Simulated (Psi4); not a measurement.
**C3H4 (propyne): PBE0/def2-SVPD**

Aim: the vertical singlet–triplet gap of C3H4 (propyne) at PBE0/def2-SVPD, from 2 runs. 

The results are computed with Psi4 1.11.

**What was measured.**

From NIST CCCBDB, for the gas: dipole moment 0.78 D.

The results are compared with them further down.

### 1 Starting point

C3H4: 7 atoms, total charge 0, spin state singlet. As SMILES, `C#CC`. The shape is that of a PBE0-D4/def2-TZVP optimisation.

Bond lengths: C1–C2 1.200 Å, C2–C3 1.449 Å, C1–H4 1.064 Å, C3–H5 1.093 Å, C3–H6 1.093 Å, C3–H7 1.093 Å. Angles: C1–C2–C3 180.0°, C2–C1–H4 180.0°, C2–C3–H5 110.9°, C2–C3–H6 110.9°, C2–C3–H7 110.9°, H5–C3–H6 108.0°, H5–C3–H7 108.0°, H6–C3–H7 108.0°.

### 2 Energy and forces at PBE0/def2-SVPD

Input file input.dat:

```
memory 2.2 GB

molecule {
  0 1
  C     -2.54582014    -1.26530392    -1.49658750
  C     -0.74895515    -0.37225715    -0.44051406
  C      1.42131971     0.70636073     0.83559910
  H     -4.13899154    -2.05691019    -2.43343813
  H      2.38337928     2.07280279    -0.37671690
  H      0.84975315     1.67773665     2.56537880
  H      2.77935249    -0.76242890     1.34627869
  units au
  symmetry c1
  no_reorient
  no_com
}

set {
  basis def2-SVPD
  puream true
  e_convergence 1e-09
  d_convergence 1e-08
  scf_type pk
  dft_radial_points 99
  dft_spherical_points 590
}

e_tot, wfn = gradient('pbe0', return_wfn=True)
oeprop(wfn, 'DIPOLE', 'WIBERG_LOWDIN_INDICES', 'QUADRUPOLE', title='PBE0')
print_variables()
```

Run with:

```
$ psi4 -i input.dat -o output.dat -n 1
```

output.dat:

```text
[...]
  Running in c1 symmetry.
[...]
  Nuclear repulsion =   58.945343807436494
[...]
  Multiplicity = 1
[...]
  Nalpha       = 11
  Nbeta        = 11
[...]
    Number of basis functions: 92
[...]
   @RKS iter   1:  -116.20469962453089   -3.89605e-01   6.69186e-03 ADIIS/DIIS
[...]
   @RKS iter  10:  -116.42287458040559   -3.87956e-12   2.29751e-09 DIIS
[...]
    Orbital Energies [Eh]
    ---------------------
    Doubly Occupied:
       1A    -10.256886     2A    -10.239348     3A    -10.224685
       4A     -0.799782     5A     -0.718085     6A     -0.540410
       7A     -0.471383     8A     -0.448301     9A     -0.448300
      10A     -0.284787    11A     -0.284787
[...]
  @RKS Final Energy:  -116.42287458040559
   => Energetics <=
    Nuclear Repulsion Energy =             58.9453438074364939
    One-Electron Energy =                -271.7955943856708814
    Two-Electron Energy =                 109.7252954006713423
    DFT Exchange-Correlation Energy =     -13.2979194028425596
    Empirical Dispersion Energy =           0.0000000000000000
    VV10 Nonlocal Energy =                  0.0000000000000000
    Total Energy =                       -116.4228745804055905
[...]
  -Total Gradient:
     Atom            X                  Y                   Z
    ------   -----------------  -----------------  -----------------
       1        0.012736141087     0.006325882912     0.007498532575
       2       -0.015412408539    -0.007658894581    -0.009072867930
       3        0.001730406606     0.000858519954     0.001024441011
       4        0.005627536249     0.002799118608     0.003304350034
       5       -0.002431842284    -0.003248888762     0.002654855579
       6        0.001093604426    -0.002342732675    -0.004105999768
       7       -0.003343466382     0.003266983712    -0.001303394476
[...]
 Multipole Moments:
 ------------------------------------------------------------------------------------
     Multipole            Electronic (a.u.)      Nuclear  (a.u.)        Total (a.u.)
 ------------------------------------------------------------------------------------
 L = 1.  Multiply by 2.5417464519 to convert [e a0] to [Debye]
 Dipole X            :          9.6204171           -9.3672401            0.2531770
 Dipole Y            :          4.7818719           -4.6560017            0.1258702
 Dipole Z            :          5.6563473           -5.5075123            0.1488350
 Magnitude           :                                                    0.3195212
 L = 2.  Multiply by 1.3450342976 to convert [e a0^2] to [Debye ang]
 Quadrupole XX       :        -97.8654832           85.6323308          -12.2331524
 Quadrupole XY       :        -38.6426603           39.7844397            1.1417794
[...]
```

It took 14 s on 1 thread of Intel Xeon 6975P-C (Granite Rapids), shared host; peak memory 1.3 GiB.

### 3 The triplet at the same level

Input file c3h4.xyz:

```xyz
7
C3H4
C     -1.347190    -0.669570    -0.791960
C     -0.396330    -0.196990    -0.233110
C      0.752130     0.373790     0.442180
H     -2.190260    -1.088470    -1.287720
H      1.261230     1.096880    -0.199350
H      0.449670     0.887820     1.357540
H      1.470770    -0.403460     0.712420
```

Input file calc.py:

```python
import psi4

psi4.set_memory(2200000000)
psi4.set_num_threads(1)
psi4.set_output_file('psi4.out', False)

with open('c3h4.xyz') as f:
    atoms = ''.join(f.readlines()[2:])
mol = psi4.geometry('0 3\n' + atoms + 'symmetry c1')

psi4.set_options({
    'basis': 'def2-SVPD',
    'reference': 'uks',
    'puream': True,
    'e_convergence': 1e-09,
    'd_convergence': 1e-08,
    'scf_type': 'pk',
    'dft_radial_points': 99,
    'dft_spherical_points': 590,
    'maxiter': 100,
})

e_tot, wfn = psi4.gradient('pbe0', return_wfn=True)
psi4.oeprop(wfn, 'QUADRUPOLE', 'MULLIKEN_CHARGES', 'WIBERG_LOWDIN_INDICES')
print('gradient / Eh bohr^-1')
print(e_tot.np.round(6))
print(f'energy = {wfn.energy():.10f} Eh')
for k, v in sorted(psi4.core.scalar_variables().items()):
    print(f'{k:45s} {v:18.10f}')
```

Run with:

```
$ python calc.py
```

psi4.out (excerpt; [...] marks lines left out):

```text
[...]
  Running in c1 symmetry.
[...]
  Nuclear repulsion =   58.945343781628985
[...]
  Multiplicity = 3
[...]
  Nalpha       = 12
  Nbeta        = 10
[...]
    Number of basis functions: 92
[...]
   @UKS iter   1:  -115.99790606572539   -1.82811e-01   6.39508e-03 DIIS/ADIIS
[...]
   @UKS iter  72:  -116.21421921884438   -8.10019e-13   4.37424e-09 DIIS
[...]
   @S^2 Observed:                2.007432725E+00
[...]
  @UKS Final Energy:  -116.21421921884438
   => Energetics <=
    Nuclear Repulsion Energy =             58.9453437816289849
    One-Electron Energy =                -271.3285964589721289
    Two-Electron Energy =                 109.4954092073655545
    DFT Exchange-Correlation Energy =     -13.3263757488668002
    Empirical Dispersion Energy =           0.0000000000000000
    VV10 Nonlocal Energy =                  0.0000000000000000
    Total Energy =                       -116.2142192188443772
[...]
  -Total Gradient:
     Atom            X                  Y                   Z
    ------   -----------------  -----------------  -----------------
       1        0.201104934055     0.098338534291     0.115707056924
       2       -0.215578796436    -0.101646755434    -0.118454724043
       3        0.019962127826     0.013840068562     0.017541571202
       4        0.004291088972     0.002105526729     0.002489948944
       5       -0.003488033503    -0.006903320115     0.002715877488
       6       -0.001843294444    -0.010256840055    -0.016152895548
       7       -0.004447971263     0.004522814211    -0.003846871519
[...]
 Multipole Moments:
 ------------------------------------------------------------------------------------
     Multipole            Electronic (a.u.)      Nuclear  (a.u.)        Total (a.u.)
 ------------------------------------------------------------------------------------
[...]
  Mulliken Charges: (a.u.)
   Center  Symbol    Alpha    Beta     Spin     Total
       1     C     4.05744  3.00838  1.04906 -1.06582
       2     C     3.10283  2.13183  0.97101  0.76534
       3     C     2.68986  2.85543 -0.16557  0.45471
       4     H     0.54120  0.56451 -0.02331 -0.10571
       5     H     0.51879  0.49240  0.02638 -0.01119
       6     H     0.57559  0.45172  0.12386 -0.02731
       7     H     0.51430  0.49572  0.01858 -0.01002
   Total alpha = 12.00000, Total beta = 10.00000, Total charge = -0.00000
  Wiberg Bond Indices using Orthogonal Lowdin Orbitals:
[...]
```

The script printed:

```text
gradient / Eh bohr^-1
[[ 0.201105  0.098339  0.115707]
 [-0.215579 -0.101647 -0.118455]
 [ 0.019962  0.01384   0.017542]
 [ 0.004291  0.002106  0.00249 ]
 [-0.003488 -0.006903  0.002716]
 [-0.001843 -0.010257 -0.016153]
 [-0.004448  0.004523 -0.003847]]
energy = -116.2142192188 Eh
CURRENT ENERGY                                   -116.2142192188
CURRENT REFERENCE ENERGY                         -116.2142192188
DD SOLVATION ENERGY                                 0.0000000000
DFT FUNCTIONAL TOTAL ENERGY                      -116.2142192188
DFT TOTAL ENERGY                                 -116.2142192188
DFT VV10 ENERGY                                     0.0000000000
DFT XC ENERGY                                     -13.3263757489
GRID ELECTRONS ALPHA                               11.9999999272
GRID ELECTRONS BETA                                 9.9999999924
GRID ELECTRONS TOTAL                               21.9999999195
NUCLEAR REPULSION ENERGY                           58.9453437816
ONE-ELECTRON ENERGY                              -271.3285964590
PCM POLARIZATION ENERGY                             0.0000000000
PE ENERGY                                           0.0000000000
SCF ITERATION ENERGY                             -116.2142192188
SCF ITERATIONS                                     72.0000000000
SCF TOTAL ENERGY                                 -116.2142192188
TWO-ELECTRON ENERGY                               109.4954092074
XC GRID RADIAL POINTS                              99.0000000000
XC GRID SPHERICAL POINTS                          590.0000000000
XC GRID TOTAL POINTS                           391603.0000000000
```

Run time: 93 s. Hardware: 1 thread of Intel Xeon 6975P-C (Granite Rapids), shared host; peak memory 1.3 GiB.

### 4 Results

At PBE0/def2-SVPD:

```
                                        quantity          value
                           singlet: total energy  -116.42287 Eh
                          singlet: dipole moment         0.81 D
                            singlet: HOMO energy       -7.75 eV
                            singlet: LUMO energy        0.82 eV
                          singlet: HOMO–LUMO gap        8.57 eV
               singlet: largest force on an atom     1.000 eV/Å
                           triplet: total energy  -116.21422 Eh
                          triplet: dipole moment         0.77 D
     triplet: HOMO energy (highest over α and β)       -2.21 eV
                                   triplet: ⟨S²⟩          2.007
               triplet: largest force on an atom    13.686 eV/Å
vertical energy of the triplet above the singlet       5.678 eV
```

At this shape the triplet lies 5.68 eV (131 kcal/mol) above the singlet. The largest force (singlet) is 1.00 eV/Å: the shape isn't a stationary point for this species at this level. At PBE0/def2-SVPD: The measured dipole moment is 0.78 D (NIST CCCBDB); the computed value is 0.03 D (4 %) too high. Mulliken charges (triplet) run from -1.07 on C1 to +0.77 on C2; in a basis this large or diffuse they mean little.
